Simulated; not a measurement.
**The carbon atom (triplet): the correlation ladder, 6-31++G****

Aim: climb from Hartree-Fock through coupled cluster and multireference methods for the carbon atom (triplet) at one geometry and basis, and see what each rung misses.

Method: 6-31++G**, core rule «outside noble gas», up to 1 orbitals frozen; program: unnamed code, Gaussian basis.

The runs, in order: UHF; CCSD(T) on ROHF; CCSD(T) on UHF; BCCD(T) on ROHF; CISD; CCSDT(Q) on ROHF; CCSDT(Q) on UHF; CASSCF and MRCISD+Q, 4 electrons in 4 orbitals; CASSCF and MRCISD+Q(relaxed), 4 electrons in 4 orbitals; CASSCF and NEVPT4(SD), 4 electrons in 4 orbitals; CASSCF and NEVPT2, 4 electrons in 4 orbitals.

## Step 1: The atom

A free atom, in its lowest state of this spin that the program finds.

1 atom, charge 0, spin multiplicity 3.

In the tables R marks a restricted open-shell determinant and U an unrestricted one; 'valence' is the active space of 4 electrons in 4 orbitals; energies count from the table's Hartree-Fock row.

## Step 2: UHF

in.yaml

```yaml
crystal:
  periodic: [false, false, false]
  atoms:
    - {symbol: C, position_ang: [0.000000, 0.000000, 0.000000]}
basis:
  gaussian: {orbitals: "6-31++G**"}
magnetization: {spin_polarized: true, initial_magnetization: 2}
hamiltonian: {xc: hf}
output: {orbitals: {seedname: orbitals}}
```

Command:

```bash
$ dft run in.yaml --threads 1 --pin off --events-out ev --progress --plain --max-ram 2393MiB
```

Output:

```text
Functional definition: HF
  name "HF"
  cite "Fock, Z. Phys. 61, 126 (1930) doi:10.1007/BF01340294"
  parent pbe
  exchange = exact_x
  correlation = 0
187 factors; their error is unknown
mean field evaluation 1: about -1025.0774 eV, gradient 6.0e0 eV
mean field evaluation 2: about -1025.3775 eV, gradient 2.0e0 eV
mean field evaluation 4: about -1025.4103 eV, gradient 2.5e-1 eV
mean field evaluation 8: about -1025.4269 eV, gradient 3.9e-4 eV
mean field evaluation 16: about -1025.4312 eV, gradient 4.0e-3 eV
mean field evaluation 32: about -1025.4269 eV, gradient 9.0e-5 eV
mean field -1025.42690531 eV, -37.6837437107 hartree, gradient 5.9e-6 eV, S^2 2.006501; 3 other end points of the search recorded, 0 dependent functions left out
reference -1025.42690531 eV, -37.6837437107 hartree; 4, 2 occupied and 15, 17 virtual orbitals, 187 factors
Total energy: -1025.42690531 eV, -37.6837437107 hartree
```

Wall time 0.3 s (1 thread of Arm Neoverse V1, shared host).

From the report: ⟨S²⟩ of the determinant 2.007 (pure triplet: 2.00).

## Step 3: CCSD(T) on ROHF

in.yaml

```yaml
crystal:
  periodic: [false, false, false]
  atoms:
    - {symbol: C, position_ang: [0.000000, 0.000000, 0.000000]}
basis:
  gaussian: {orbitals: "6-31++G**"}
magnetization: {spin_polarized: false, initial_magnetization: 2}
correlation: {method: ccsd_t, electrons: outside_noble_gas}
```

Same command.

Output, cut to the lines that bear on the results:

```text
Functional definition: HF
  name "HF"
  cite "Fock, Z. Phys. 61, 126 (1930) doi:10.1007/BF01340294"
  parent pbe
[...]
89 factors; integrals over basis functions are off by at most 1.7e-4 eV
[...]
mean field -1025.32054421 eV, -37.6798350124 hartree, gradient 4.5e-6 eV, S^2 2.000000; 4 other end points of the search recorded, 0 dependent functions left out
[...]
1 core orbitals not correlated: weight in the atoms' cores, before any rotation towards them, 1.000 or more for the frozen orbitals, at most 0.000 for the correlated occupied ones
reference -1025.32054421 eV, -37.6798350124 hartree; 3, 1 occupied and 15, 17 virtual orbitals, 89 factors
second order -1.46470277 eV of doubles, -0.07304605 eV of singles
cycle   1  -1.89265226 eV  change   -3.5e-1 eV  update   4.4e-2
[...]
cycle   8  -2.06012104 eV  change   -2.5e-6 eV  update   2.4e-6
perturbative correction -0.02902763 eV, -0.0010667457 hartree
Total energy: -1027.40969287 eV, -37.7566098098 hartree
```

It took 0.21 s on 1 thread of Arm Neoverse V1, shared host.

From the report: correlation -2.0891 eV; T1 0.016; largest double amplitude 0.08.

## Step 4: CCSD(T) on UHF

in.yaml

```yaml
crystal:
  periodic: [false, false, false]
  atoms:
    - {symbol: C, position_ang: [0.000000, 0.000000, 0.000000]}
basis:
  gaussian: {orbitals: "6-31++G**"}
magnetization: {spin_polarized: true, initial_magnetization: 2}
correlation: {method: ccsd_t, electrons: outside_noble_gas}
```

Same command.

Output, cut to the lines that bear on the results:

```text
Functional definition: HF
  name "HF"
  cite "Fock, Z. Phys. 61, 126 (1930) doi:10.1007/BF01340294"
  parent pbe
[...]
89 factors; integrals over basis functions are off by at most 1.7e-4 eV
[...]
mean field -1025.42696744 eV, -37.6837459941 hartree, gradient 1.1e-6 eV, S^2 2.006501; 4 other end points of the search recorded, 0 dependent functions left out
1 core orbitals not correlated: weight in the atoms' cores, before any rotation towards them, 1.000 or more for the frozen orbitals, at most 0.000 for the correlated occupied ones
reference -1025.42696744 eV, -37.6837459941 hartree; 3, 1 occupied and 15, 17 virtual orbitals, 89 factors
second order -1.43854158 eV of doubles, -0.00000000 eV of singles
cycle   1  -1.78152229 eV  change   -3.4e-1 eV  update   4.4e-2
[...]
cycle   9  -1.95607336 eV  change   -1.6e-6 eV  update   4.9e-7
perturbative correction -0.02825066 eV, -0.0010381926 hartree
Total energy: -1027.41129146 eV, -37.7566685566 hartree
```

Wall time 0.21 s (1 thread of Arm Neoverse V1, shared host).

From the report: ⟨S²⟩ of the determinant 2.007 (pure triplet: 2.00); correlation -1.9843 eV; T1 0.008; largest double amplitude 0.08.

## Step 5: BCCD(T) on ROHF

in.yaml

```yaml
crystal:
  periodic: [false, false, false]
  atoms:
    - {symbol: C, position_ang: [0.000000, 0.000000, 0.000000]}
basis:
  gaussian: {orbitals: "6-31++G**"}
magnetization: {spin_polarized: false, initial_magnetization: 2}
correlation: {method: bccd_t, electrons: outside_noble_gas}
```

The command is unchanged.

Output, cut to the lines that bear on the results:

```text
Functional definition: HF
  name "HF"
  cite "Fock, Z. Phys. 61, 126 (1930) doi:10.1007/BF01340294"
  parent pbe
[...]
89 factors; integrals over basis functions are off by at most 1.7e-4 eV
[...]
mean field -1025.32054421 eV, -37.6798350124 hartree, gradient 4.5e-6 eV, S^2 2.000000; 4 other end points of the search recorded, 0 dependent functions left out
[...]
1 core orbitals not correlated: weight in the atoms' cores, before any rotation towards them, 1.000 or more for the frozen orbitals, at most 0.000 for the correlated occupied ones
reference -1025.32054421 eV, -37.6798350124 hartree; 3, 1 occupied and 15, 17 virtual orbitals, 89 factors
second order -1.46470277 eV of doubles, -0.07304605 eV of singles
cycle   1  -1.89710809 eV  change   -3.6e-1 eV  update   4.4e-2
[...]
cycle   9  -2.06034109 eV  change   -2.7e-6 eV  update   6.7e-7
perturbative correction -0.02872054 eV, -0.0010554602 hartree
Total energy: -1027.40960583 eV, -37.7566066112 hartree
```

Run time: 0.27 s. Hardware: 1 thread of Arm Neoverse V1, shared host.

From the report: correlation -2.0891 eV; largest double amplitude 0.08.

## Step 6: CISD

in.yaml: that of step 5 with these lines changed.

```diff
@@ -7,2 +7,2 @@
 magnetization: {spin_polarized: false, initial_magnetization: 2}
-correlation: {method: bccd_t, electrons: outside_noble_gas}
+correlation: {active_space: {ras: {orbitals: [1, 2, 15], electrons: 4, max_holes: 2, max_particles: 2}, fixed_orbitals: true}}
```

Same command.

Output:

```text
Functional definition: HF
  name "HF"
  cite "Fock, Z. Phys. 61, 126 (1930) doi:10.1007/BF01340294"
  parent pbe
  exchange = exact_x
  correlation = 0
89 factors; integrals over basis functions are off by at most 1.7e-4 eV
mean field evaluation 1: about -1024.4249 eV, gradient 7.1e0 eV
mean field evaluation 2: about -1024.4249 eV, gradient 7.1e0 eV
mean field evaluation 4: about -1025.3114 eV, gradient 1.6e0 eV
mean field evaluation 8: about -1025.3205 eV, gradient 6.2e-4 eV
mean field evaluation 16: about -1025.3205 eV, gradient 4.0e-5 eV
mean field evaluation 32: about -1025.3205 eV, gradient 9.1e-2 eV
mean field -1025.32054421 eV, -37.6798350124 hartree, gradient 4.5e-6 eV, S^2 2.000000; 3 other end points of the search recorded, 0 dependent functions left out
reference -1025.32054421 eV, -37.6798350124 hartree; 4, 2 occupied and 15, 17 virtual orbitals, 89 factors
state -1027.37161374 eV, -37.7552104274 hartree
Total energy: -1027.37161374 eV, -37.7552104274 hartree
```

It took 0.12 s on 1 thread of Arm Neoverse V1, shared host.

From the report: 412 determinants.

## Step 7: CCSDT(Q) on ROHF

in.yaml

```yaml
crystal:
  periodic: [false, false, false]
  atoms:
    - {symbol: C, position_ang: [0.000000, 0.000000, 0.000000]}
basis:
  gaussian: {orbitals: "6-31++G**"}
magnetization: {spin_polarized: false, initial_magnetization: 2}
correlation: {method: ccsdt_q, electrons: outside_noble_gas}
```

Same command.

Output, cut to the lines that bear on the results:

```text
Functional definition: HF
  name "HF"
  cite "Fock, Z. Phys. 61, 126 (1930) doi:10.1007/BF01340294"
  parent pbe
[...]
132 factors; integrals over basis functions are off by at most 1.9e-8 eV
[...]
mean field -1025.32054625 eV, -37.6798350875 hartree, gradient 4.5e-6 eV, S^2 2.000000; 4 other end points of the search recorded, 0 dependent functions left out
[...]
1 core orbitals not correlated: weight in the atoms' cores, before any rotation towards them, 1.000 or more for the frozen orbitals, at most 0.000 for the correlated occupied ones
reference -1025.32054625 eV, -37.6798350875 hartree; 3, 1 occupied and 15, 17 virtual orbitals, 132 factors
second order -1.46471883 eV of doubles, -0.07304653 eV of singles
cycle   1  -1.89266869 eV  change   -3.5e-1 eV  update   4.5e-2
[...]
cycle  11  -2.09765172 eV  change    2.8e-7 eV  update   2.4e-7
perturbative correction -0.00049379 eV, -0.0000181465 hartree
Total energy: -1027.41869176 eV, -37.7569405127 hartree
```

It took 0.99 s on 1 thread of Arm Neoverse V1, shared host.

From the report: correlation -2.0981 eV; T1 0.017; largest double amplitude 0.08.

## Step 8: CCSDT(Q) on UHF

in.yaml

```yaml
crystal:
  periodic: [false, false, false]
  atoms:
    - {symbol: C, position_ang: [0.000000, 0.000000, 0.000000]}
basis:
  gaussian: {orbitals: "6-31++G**"}
magnetization: {spin_polarized: true, initial_magnetization: 2}
correlation: {method: ccsdt_q, electrons: outside_noble_gas}
```

Same command.

Output, cut to the lines that bear on the results:

```text
Functional definition: HF
  name "HF"
  cite "Fock, Z. Phys. 61, 126 (1930) doi:10.1007/BF01340294"
  parent pbe
[...]
132 factors; integrals over basis functions are off by at most 1.9e-8 eV
[...]
mean field -1025.42697079 eV, -37.6837461173 hartree, gradient 1.1e-6 eV, S^2 2.006501; 4 other end points of the search recorded, 0 dependent functions left out
1 core orbitals not correlated: weight in the atoms' cores, before any rotation towards them, 1.000 or more for the frozen orbitals, at most 0.000 for the correlated occupied ones
reference -1025.42697079 eV, -37.6837461173 hartree; 3, 1 occupied and 15, 17 virtual orbitals, 132 factors
second order -1.43855643 eV of doubles, -0.00000000 eV of singles
cycle   1  -1.78153694 eV  change   -3.4e-1 eV  update   4.5e-2
[...]
cycle  11  -1.99288058 eV  change    7.6e-8 eV  update   2.3e-7
perturbative correction -0.00048914 eV, -0.0000179755 hartree
Total energy: -1027.42034051 eV, -37.7570011034 hartree
```

It took 0.96 s on 1 thread of Arm Neoverse V1, shared host.

From the report: ⟨S²⟩ of the determinant 2.007 (pure triplet: 2.00); correlation -1.9934 eV; T1 0.009; largest double amplitude 0.08.

## Step 9: CASSCF and MRCISD+Q, 4 electrons in 4 orbitals

in.yaml

```yaml
crystal:
  periodic: [false, false, false]
  atoms:
    - {symbol: C, position_ang: [0.000000, 0.000000, 0.000000]}
basis:
  gaussian: {orbitals: "6-31++G**"}
magnetization: {spin_polarized: false, initial_magnetization: 2}
correlation: {method: fic_mrcisd_q, electrons: outside_noble_gas, active_space: {window: {electrons: 4, orbitals: 4}, shells: [{species: C, l: s, shell: 2}, {species: C, l: p, shell: 2}]}}
```

Same command.

Output, cut to the lines that bear on the results:

```text
Functional definition: HF
  name "HF"
  cite "Fock, Z. Phys. 61, 126 (1930) doi:10.1007/BF01340294"
  parent pbe
[...]
132 factors; integrals over basis functions are off by at most 1.9e-8 eV
[...]
mean field -1025.32054625 eV, -37.6798350875 hartree, gradient 4.5e-6 eV, S^2 2.000000; 3 other end points of the search recorded, 0 dependent functions left out
reference -1025.32054625 eV, -37.6798350875 hartree; 4, 2 occupied and 15, 17 virtual orbitals, 132 factors
state -1025.83166990 eV, -37.6986185353 hartree
contracted CI cycle   1: correlation 0.00000000 eV, 0.0000000000 hartree, residual 1.06e1 eV
contracted CI cycle   2: correlation -1.52713411 eV, -0.0561211435 hartree, residual 1.51e0 eV
contracted CI cycle   3: correlation -1.56363506 eV, -0.0574625285 hartree, residual 2.38e-1 eV
contracted CI cycle   4: correlation -1.56519705 eV, -0.0575199306 hartree, residual 6.26e-2 eV
contracted CI cycle   5: correlation -1.56526969 eV, -0.0575226000 hartree, residual 1.38e-2 eV
contracted CI cycle   6: correlation -1.56527267 eV, -0.0575227097 hartree, residual 2.36e-3 eV
contracted CI cycle   7: correlation -1.56527276 eV, -0.0575227130 hartree, residual 4.28e-4 eV
state -1025.83166990 eV, -37.6986185353 hartree; corrected -1027.43696929 eV, -37.7576121996 hartree
Total energy: -1027.43696929 eV, -37.7576121996 hartree
Checks for a lower state left out: starts, orbital_swaps
```

Wall time 0.21 s (1 thread of Arm Neoverse V1, shared host).

From the report: 4 determinants; active occupations 1.95, 1.00, 1.00, 0.05.

## Step 10: CASSCF and MRCISD+Q(relaxed), 4 electrons in 4 orbitals

in.yaml

```yaml
crystal:
  periodic: [false, false, false]
  atoms:
    - {symbol: C, position_ang: [0.000000, 0.000000, 0.000000]}
basis:
  gaussian: {orbitals: "6-31++G**"}
magnetization: {spin_polarized: false, initial_magnetization: 2}
correlation: {method: fic_mrcisd_q_relaxed, electrons: outside_noble_gas, active_space: {window: {electrons: 4, orbitals: 4}, shells: [{species: C, l: s, shell: 2}, {species: C, l: p, shell: 2}]}}
```

The command is unchanged.

Output, cut to the lines that bear on the results:

```text
Functional definition: HF
  name "HF"
  cite "Fock, Z. Phys. 61, 126 (1930) doi:10.1007/BF01340294"
  parent pbe
[...]
132 factors; integrals over basis functions are off by at most 1.9e-8 eV
[...]
mean field -1025.32054625 eV, -37.6798350875 hartree, gradient 4.5e-6 eV, S^2 2.000000; 3 other end points of the search recorded, 0 dependent functions left out
reference -1025.32054625 eV, -37.6798350875 hartree; 4, 2 occupied and 15, 17 virtual orbitals, 132 factors
state -1025.83166990 eV, -37.6986185353 hartree
contracted CI cycle   1: correlation 0.00000000 eV, 0.0000000000 hartree, residual 1.06e1 eV
contracted CI cycle   2: correlation -1.52713411 eV, -0.0561211435 hartree, residual 1.52e0 eV
contracted CI cycle   3: correlation -1.56483383 eV, -0.0575065824 hartree, residual 2.95e-1 eV
contracted CI cycle   4: correlation -1.56670378 eV, -0.0575753019 hartree, residual 1.15e-1 eV
contracted CI cycle   5: correlation -1.56698261 eV, -0.0575855486 hartree, residual 2.72e-2 eV
contracted CI cycle   6: correlation -1.56699795 eV, -0.0575861127 hartree, residual 5.16e-3 eV
contracted CI cycle   7: correlation -1.56699833 eV, -0.0575861263 hartree, residual 7.70e-4 eV
contracted CI cycle   8: correlation -1.56699834 eV, -0.0575861267 hartree, residual 1.72e-4 eV
state -1025.83166990 eV, -37.6986185353 hartree; corrected -1027.43882512 eV, -37.7576804003 hartree
Total energy: -1027.43882512 eV, -37.7576804003 hartree
Checks for a lower state left out: starts, orbital_swaps
```

Wall time 0.27 s (1 thread of Arm Neoverse V1, shared host).

From the report: 4 determinants; active occupations 1.95, 1.00, 1.00, 0.05.

## Step 11: CASSCF and NEVPT4(SD), 4 electrons in 4 orbitals

in.yaml

```yaml
crystal:
  periodic: [false, false, false]
  atoms:
    - {symbol: C, position_ang: [0.000000, 0.000000, 0.000000]}
basis:
  gaussian: {orbitals: "6-31++G**"}
magnetization: {spin_polarized: false, initial_magnetization: 2}
correlation: {method: fic_nevpt4_sd, electrons: outside_noble_gas, active_space: {window: {electrons: 4, orbitals: 4}, shells: [{species: C, l: s, shell: 2}, {species: C, l: p, shell: 2}]}}
```

Launched as before.

Output:

```text
Functional definition: HF
  name "HF"
  cite "Fock, Z. Phys. 61, 126 (1930) doi:10.1007/BF01340294"
  parent pbe
  exchange = exact_x
  correlation = 0
132 factors; integrals over basis functions are off by at most 1.9e-8 eV
mean field evaluation 1: about -1024.4249 eV, gradient 7.1e0 eV
mean field evaluation 2: about -1024.4249 eV, gradient 7.1e0 eV
mean field evaluation 4: about -1025.3114 eV, gradient 1.6e0 eV
mean field evaluation 8: about -1025.3205 eV, gradient 6.2e-4 eV
mean field evaluation 16: about -1025.3205 eV, gradient 4.0e-5 eV
mean field evaluation 32: about -1025.3205 eV, gradient 9.1e-2 eV
mean field -1025.32054625 eV, -37.6798350875 hartree, gradient 4.5e-6 eV, S^2 2.000000; 3 other end points of the search recorded, 0 dependent functions left out
reference -1025.32054625 eV, -37.6798350875 hartree; 4, 2 occupied and 15, 17 virtual orbitals, 132 factors
state -1025.83166990 eV, -37.6986185353 hartree
state -1025.83166990 eV, -37.6986185353 hartree; corrected -1027.39927500 eV, -37.7562269601 hartree
Total energy: -1027.39927500 eV, -37.7562269601 hartree
Checks for a lower state left out: starts, orbital_swaps
```

Wall time 0.21 s (1 thread of Arm Neoverse V1, shared host).

From the report: 4 determinants; active occupations 1.95, 1.00, 1.00, 0.05.

## Step 12: CASSCF and NEVPT2, 4 electrons in 4 orbitals

in.yaml

```yaml
crystal:
  periodic: [false, false, false]
  atoms:
    - {symbol: C, position_ang: [0.000000, 0.000000, 0.000000]}
basis:
  gaussian: {orbitals: "6-31++G**"}
magnetization: {spin_polarized: false, initial_magnetization: 2}
correlation: {method: sc_nevpt2, electrons: outside_noble_gas, active_space: {window: {electrons: 4, orbitals: 4}, shells: [{species: C, l: s, shell: 2}, {species: C, l: p, shell: 2}]}}
```

Launched as before.

Output:

```text
Functional definition: HF
  name "HF"
  cite "Fock, Z. Phys. 61, 126 (1930) doi:10.1007/BF01340294"
  parent pbe
  exchange = exact_x
  correlation = 0
132 factors; integrals over basis functions are off by at most 1.9e-8 eV
mean field evaluation 1: about -1024.4249 eV, gradient 7.1e0 eV
mean field evaluation 2: about -1024.4249 eV, gradient 7.1e0 eV
mean field evaluation 4: about -1025.3114 eV, gradient 1.6e0 eV
mean field evaluation 8: about -1025.3205 eV, gradient 6.2e-4 eV
mean field evaluation 16: about -1025.3205 eV, gradient 4.0e-5 eV
mean field evaluation 32: about -1025.3205 eV, gradient 9.1e-2 eV
mean field -1025.32054625 eV, -37.6798350875 hartree, gradient 4.5e-6 eV, S^2 2.000000; 3 other end points of the search recorded, 0 dependent functions left out
reference -1025.32054625 eV, -37.6798350875 hartree; 4, 2 occupied and 15, 17 virtual orbitals, 132 factors
state -1025.83166990 eV, -37.6986185353 hartree
state -1025.83166990 eV, -37.6986185353 hartree; corrected -1027.06249142 eV, -37.7438503919 hartree
Total energy: -1027.06249142 eV, -37.7438503919 hartree
Checks for a lower state left out: starts, orbital_swaps
```

Run time: 0.09 s. Hardware: 1 thread of Arm Neoverse V1, shared host.

From the report: 4 determinants; active occupations 1.95, 1.00, 1.00, 0.05.

## Step 13: Natural occupations

Natural occupations of the CASSCF valence state about the gap (report; correlated orbitals 1 to 4): 1.954, 1.000, 1.000, 0.046. The count of effectively unpaired electrons, Σ n²(2 − n)², is 2.02; a single determinant of this spin has 2.

## Step 14: The ladder

The yardstick is UCCSDT(Q), where the cluster series has nearly closed. Rows without a time come out of other runs: HF, MP2 and CCSD of CCSD(T), CCSDT of CCSDT(Q), CASSCF and MRCISD of the multireference runs.

Differences are taken before rounding.

```csv
method,energy from the lowest RHF (meV),from UCCSDT(Q) (meV),time
RHF,0.0,+2099.8,
UHF,-106.4,+1993.4,
RMP2,-1537.7,+562.0,
UMP2,-1545.0,+554.8,
CISD,-2051.1,+48.7,0.12 s
RCCSD,-2060.1,+39.7,
UCCSD,-2062.5,+37.3,
RCCSD(T),-2089.1,+10.6,0.21 s
UCCSD(T),-2090.7,+9.0,0.21 s
BCCD(T),-2089.1,+10.7,0.27 s
RCCSDT,-2097.7,+2.1,
UCCSDT,-2099.3,+0.5,
RCCSDT(Q),-2098.1,+1.6,0.99 s
UCCSDT(Q),-2099.8,0,0.96 s
CASSCF valence,-511.1,+1588.7,
NEVPT2 valence,-1741.9,+357.8,0.09 s
NEVPT4(SD) valence,-2078.7,+21.1,0.21 s
MRCISD valence,-2076.4,+23.4,
MRCISD+Q valence,-2116.4,-16.6,0.21 s
MRCISD+Q(relaxed) valence,-2118.3,-18.5,0.27 s
```

Among the levels timed on like hardware and quicker than the yardstick, those that no quicker one beats, quickest first: NEVPT2 valence (0.09 s, +357.8 meV); CISD (0.12 s, +48.7 meV); UCCSD(T) (0.21 s, +9.0 meV). Runs this short are mostly start-up, so their order is noise.

## Step 15: Summary of results

| quantity | value |
| --- | --- |
| UCCSDT(Q) below the RHF energy | -2.0998 eV |
| RMP2 from UCCSDT(Q) | +562.0 meV |
| UMP2 from UCCSDT(Q) | +554.8 meV |
| RCCSD from UCCSDT(Q) | +39.7 meV |
| RCCSD(T) from UCCSDT(Q) | +10.6 meV |
| UCCSD(T) from UCCSDT(Q) | +9.0 meV |
| RCCSDT(Q) from UCCSDT(Q) | +1.6 meV |
| NEVPT2 valence from UCCSDT(Q) | +357.8 meV |
| NEVPT4(SD) valence from UCCSDT(Q) | +21.1 meV |
| MRCISD+Q valence from UCCSDT(Q) | -16.6 meV |
| levels within 1 kcal/mol (43 meV) | RCCSD, UCCSD, RCCSD(T), UCCSD(T), BCCD(T), RCCSDT, UCCSDT, RCCSDT(Q), NEVPT4(SD) valence, MRCISD valence, MRCISD+Q valence, MRCISD+Q(relaxed) valence |
| T1 diagnostic | 0.016 |
| effectively unpaired electrons | 2.02 |

In words: RCCSD(T) misses by +10.6 meV, 0.5 % of the correlation energy. One determinant dominates. Of the multireference levels listed MRCISD+Q valence comes nearest in total energy (-16.6 meV), which doesn't show that its space is the better one. These misses are within one basis, not against nature; the frozen cores of restricted and unrestricted runs differ, which can shift their rows.
